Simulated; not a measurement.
# AlH₄ (doublet): wave-function methods side by side at distance Al1–H5 = 3.594 Å, 6-31G, part 2 of 2

Gaussian basis; 6-31G, core rule «outside noble gas», up to 5 orbitals frozen.

## (12) CASSCF and NEVPT2, 3 electrons in 3 orbitals

The input, in.yaml:

```yaml
crystal:
  periodic: [false, false, false]
  atoms:
    - {symbol: Al, position_ang: [-0.092332, 0.056338, -0.130060]}
    - {symbol: H, position_ang: [0.416257, 0.057993, 1.988480]}
    - {symbol: H, position_ang: [-0.349531, 0.047285, 1.959097]}
    - {symbol: H, position_ang: [0.700836, 1.439501, -0.186089]}
    - {symbol: H, position_ang: [1.704079, -3.052889, -0.279908]}
basis:
  gaussian: {orbitals: 6-31G}
magnetization: {spin_polarized: false, initial_magnetization: 1}
correlation: {method: sc_nevpt2, electrons: outside_noble_gas, active_space: {window: {electrons: 3, orbitals: 3}}}
```

Command:

```sh
$ dft run in.yaml --threads 1 --pin off --events-out ev --progress --plain --max-ram 2393MiB
```

The program printed, cut to the lines that bear on the results:

```text
Functional definition: HF
  name "HF"
  cite "Fock, Z. Phys. 61, 126 (1930) doi:10.1007/BF01340294"
  parent pbe
[...]
267 factors; integrals over basis functions are off by at most 1.1e-3 eV
[...]
mean field -6640.25628784 eV, -244.0249176506 hartree, gradient 3.1e-6 eV, S^2 0.750000; 1 other end points of the search recorded, 0 dependent functions left out
reference -6640.25628784 eV, -244.0249176506 hartree; 9, 8 occupied and 12, 13 virtual orbitals, 267 factors
state -6640.79998313 eV, -244.0448980840 hartree
state -6640.79998313 eV, -244.0448980840 hartree; corrected -6641.67201863 eV, -244.0769447977 hartree
state -6640.60399881 eV, -244.0376957933 hartree
state -6640.60399881 eV, -244.0376957933 hartree; corrected -6641.64530679 eV, -244.0759631555 hartree
state -6640.79998313 eV, -244.0448980840 hartree; corrected -6641.67201863 eV, -244.0769447977 hartree
Total energy: -6641.67201863 eV, -244.0769447977 hartree
```

Wall time 0.21 s (1 thread of Arm Neoverse V2, shared host).

From the report: 9 determinants; active occupations 1.97, 1.00, 0.03.

## (13) CASSCF and MRCISD+Q, 7 electrons in 8 orbitals

in.yaml, as its differences from that of step 12:

```diff
@@ -11,2 +11,2 @@
 magnetization: {spin_polarized: false, initial_magnetization: 1}
-correlation: {method: sc_nevpt2, electrons: outside_noble_gas, active_space: {window: {electrons: 3, orbitals: 3}}}
+correlation: {method: fic_mrcisd_q, electrons: outside_noble_gas, active_space: {window: {electrons: 7, orbitals: 8}, shells: [{species: Al, l: s, shell: 3}, {species: Al, l: p, shell: 3}, {species: H, l: s, shell: 1}]}}
```

The command is unchanged.

The program printed, cut to the lines that bear on the results:

```text
Functional definition: HF
  name "HF"
  cite "Fock, Z. Phys. 61, 126 (1930) doi:10.1007/BF01340294"
  parent pbe
[...]
453 factors; integrals over basis functions are off by at most 9.0e-8 eV
[...]
mean field -6640.25635598 eV, -244.0249201548 hartree, gradient 3.7e-6 eV, S^2 0.750000; 1 other end points of the search recorded, 0 dependent functions left out
reference -6640.25635598 eV, -244.0249201548 hartree; 9, 8 occupied and 12, 13 virtual orbitals, 453 factors
state -6641.80138827 eV, -244.0816990441 hartree
contracted CI cycle   1: correlation 0.00000000 eV, 0.0000000000 hartree, residual 4.10e0 eV
contracted CI cycle   2: correlation -0.37324127 eV, -0.0137163638 hartree, residual 1.14e0 eV
contracted CI cycle   3: correlation -0.39930488 eV, -0.0146741838 hartree, residual 3.01e-1 eV
contracted CI cycle   4: correlation -0.40114751 eV, -0.0147418991 hartree, residual 9.31e-2 eV
contracted CI cycle   5: correlation -0.40133790 eV, -0.0147488959 hartree, residual 2.58e-2 eV
contracted CI cycle   6: correlation -0.40135374 eV, -0.0147494777 hartree, residual 8.18e-3 eV
contracted CI cycle   7: correlation -0.40135534 eV, -0.0147495366 hartree, residual 2.58e-3 eV
contracted CI cycle   8: correlation -0.40135548 eV, -0.0147495420 hartree, residual 8.03e-4 eV
state -6641.80138827 eV, -244.0816990441 hartree; corrected -6642.20759663 eV, -244.0966269262 hartree
Total energy: -6642.20759663 eV, -244.0966269262 hartree
Checks for a lower state left out: starts, orbital_swaps
```

Wall time 2 s (1 thread of Arm Neoverse V2, shared host); peak memory 0.25 GiB.

From the report: 3,920 determinants; active occupations 1.98, 1.97, 1.91, 1.00, 0.06, 0.04, 0.02, 0.02.

## (14) CASSCF and NEVPT2, 7 electrons in 8 orbitals

in.yaml, as its differences from that of step 13:

```diff
@@ -11,2 +11,2 @@
 magnetization: {spin_polarized: false, initial_magnetization: 1}
-correlation: {method: fic_mrcisd_q, electrons: outside_noble_gas, active_space: {window: {electrons: 7, orbitals: 8}, shells: [{species: Al, l: s, shell: 3}, {species: Al, l: p, shell: 3}, {species: H, l: s, shell: 1}]}}
+correlation: {method: sc_nevpt2, electrons: outside_noble_gas, active_space: {window: {electrons: 7, orbitals: 8}, shells: [{species: Al, l: s, shell: 3}, {species: Al, l: p, shell: 3}, {species: H, l: s, shell: 1}]}}
```

Same command.

The program printed:

```text
Functional definition: HF
  name "HF"
  cite "Fock, Z. Phys. 61, 126 (1930) doi:10.1007/BF01340294"
  parent pbe
  exchange = exact_x
  correlation = 0
453 factors; integrals over basis functions are off by at most 9.0e-8 eV
mean field evaluation 1: about -6636.6641 eV, gradient 1.1e1 eV
mean field evaluation 2: about -6636.6637 eV, gradient 1.1e1 eV
mean field evaluation 4: about -6639.5073 eV, gradient 4.1e0 eV
mean field evaluation 8: about -6640.2487 eV, gradient 7.2e-1 eV
mean field evaluation 16: about -6632.6335 eV, gradient 4.6e0 eV
mean field -6640.25635598 eV, -244.0249201548 hartree, gradient 3.7e-6 eV, S^2 0.750000; 1 other end points of the search recorded, 0 dependent functions left out
reference -6640.25635598 eV, -244.0249201548 hartree; 9, 8 occupied and 12, 13 virtual orbitals, 453 factors
state -6641.80138827 eV, -244.0816990441 hartree
state -6641.80138827 eV, -244.0816990441 hartree; corrected -6642.06070848 eV, -244.0912288861 hartree
Total energy: -6642.06070848 eV, -244.0912288861 hartree
Checks for a lower state left out: starts, orbital_swaps
```

Run time: 1.4 s. Hardware: 1 thread of Arm Neoverse V2, shared host.

From the report: 3,920 determinants; active occupations 1.98, 1.97, 1.91, 1.00, 0.06, 0.04, 0.02, 0.02.

## (15) Full CI

in.yaml, as its differences from that of step 14:

```diff
@@ -11,2 +11,2 @@
 magnetization: {spin_polarized: false, initial_magnetization: 1}
-correlation: {method: sc_nevpt2, electrons: outside_noble_gas, active_space: {window: {electrons: 7, orbitals: 8}, shells: [{species: Al, l: s, shell: 3}, {species: Al, l: p, shell: 3}, {species: H, l: s, shell: 1}]}}
+correlation: {method: fci, electrons: outside_noble_gas}
```

Same command.

The program printed, cut to the lines that bear on the results:

```text
Functional definition: HF
  name "HF"
  cite "Fock, Z. Phys. 61, 126 (1930) doi:10.1007/BF01340294"
  parent pbe
[...]
453 factors; integrals over basis functions are off by at most 9.0e-8 eV
[...]
mean field -6640.25635598 eV, -244.0249201548 hartree, gradient 3.7e-6 eV, S^2 0.750000; 1 other end points of the search recorded, 0 dependent functions left out
[...]
5 core orbitals not correlated: weight in the atoms' cores, before any rotation towards them, 1.000 or more for the frozen orbitals, at most 0.000 for the correlated occupied ones
reference -6640.25635598 eV, -244.0249201548 hartree; 4, 3 occupied and 12, 13 virtual orbitals, 453 factors
state -6642.22116625 eV, -244.0971256004 hartree
Total energy: -6642.22116625 eV, -244.0971256004 hartree
```

Run time: 6 s. Hardware: 1 thread of Arm Neoverse V2, shared host.

From the report: 1,019,200 determinants, symmetry A.

## (16) Natural occupations

Natural occupations of the FCI state about the gap (report; correlated orbitals 1 to 10): 1.971, 1.967, 1.891, 1.000, 0.064, 0.036, 0.026, 0.024, 0.008, 0.004. The count of effectively unpaired electrons, Σ n²(2 − n)², is 1.08; a single determinant of this spin has 1.

## (17) The ladder

The yardstick is full CI for this spin, exact in this basis with these frozen cores. Rows without a time come out of other runs: HF, MP2 and CCSD of CCSD(T), CCSDT of CCSDT(Q), CASSCF and MRCISD of the multireference runs. The times of RCCSD(T), UCCSD(T) include forces.

Differences are taken before rounding.

```
          method  energy from the lowest RHF (kJ/mol)  from FCI (kJ/mol)    time
             RHF                                  0.0             +189.6        
             UHF                                 -8.1             +181.5        
            RMP2                               -125.0              +64.6        
            UMP2                               -120.4              +69.2        
            CISD                               -179.1              +10.5  0.21 s
           RCCSD                               -187.4               +2.2        
           UCCSD                               -187.4               +2.2        
        RCCSD(T)                               -188.8               +0.8  0.48 s
        UCCSD(T)                               -188.7               +0.9  0.93 s
         BCCD(T)                               -188.8               +0.8  0.33 s
          RCCSDT                               -189.4               +0.2        
          UCCSDT                               -189.4               +0.2        
       RCCSDT(Q)                               -189.5               +0.1   0.9 s
       UCCSDT(Q)                               -189.5               +0.1   1.7 s
         RCCSDTQ                               -189.6                0.0    12 s
         UCCSDTQ                               -189.6                0.0    14 s
     CASSCF pair                                -52.5             +137.1        
     NEVPT2 pair                               -136.6              +53.0  0.21 s
     MRCISD pair                               -183.2               +6.4        
   MRCISD+Q pair                               -192.1               -2.6  0.33 s
  CASSCF valence                               -149.1              +40.5        
  NEVPT2 valence                               -174.1              +15.5   1.4 s
  MRCISD valence                               -187.8               +1.8        
MRCISD+Q valence                               -188.3               +1.3     2 s
             FCI                               -189.6                  0     6 s
```

Among the levels timed on like hardware and quicker than the yardstick, those that no quicker one beats, quickest first: CISD (0.21 s, +10.5 kJ/mol); BCCD(T) (0.33 s, +0.8 kJ/mol); RCCSDT(Q) (0.9 s, +0.1 kJ/mol). Runs this short are mostly start-up, so their order is noise.

## (18) Results

This closing draws on all 2 parts.

| quantity | value |
| --- | --- |
| FCI below the RHF energy | -1.9649 eV |
| RMP2 from FCI | +64.6 kJ/mol |
| UMP2 from FCI | +69.2 kJ/mol |
| RCCSD from FCI | +2.2 kJ/mol |
| RCCSD(T) from FCI | +0.8 kJ/mol |
| UCCSD(T) from FCI | +0.9 kJ/mol |
| RCCSDT(Q) from FCI | +0.1 kJ/mol |
| UCCSDT(Q) from FCI | +0.1 kJ/mol |
| NEVPT2 pair from FCI | +53.0 kJ/mol |
| MRCISD+Q pair from FCI | -2.6 kJ/mol |
| NEVPT2 valence from FCI | +15.5 kJ/mol |
| levels within 1 kcal/mol (43 meV) | RCCSD, UCCSD, RCCSD(T), UCCSD(T), BCCD(T), RCCSDT, UCCSDT, RCCSDT(Q), UCCSDT(Q), RCCSDTQ, UCCSDTQ, MRCISD+Q pair, MRCISD valence, MRCISD+Q valence |
| T1 diagnostic | 0.021 |
| effectively unpaired electrons | 1.08 |

In words: RCCSD(T) misses by +0.8 kJ/mol, 0.4 % of the correlation energy. MRCISD+Q pair falls below full CI: the +Q correction isn't variational, and the cores differ from full CI's. One determinant dominates. Of the multireference levels listed MRCISD+Q valence comes nearest in total energy (+1.3 kJ/mol), which doesn't show that its space is the better one. These misses are within one basis, not against nature; the frozen cores of restricted and unrestricted runs differ, which can shift their rows.
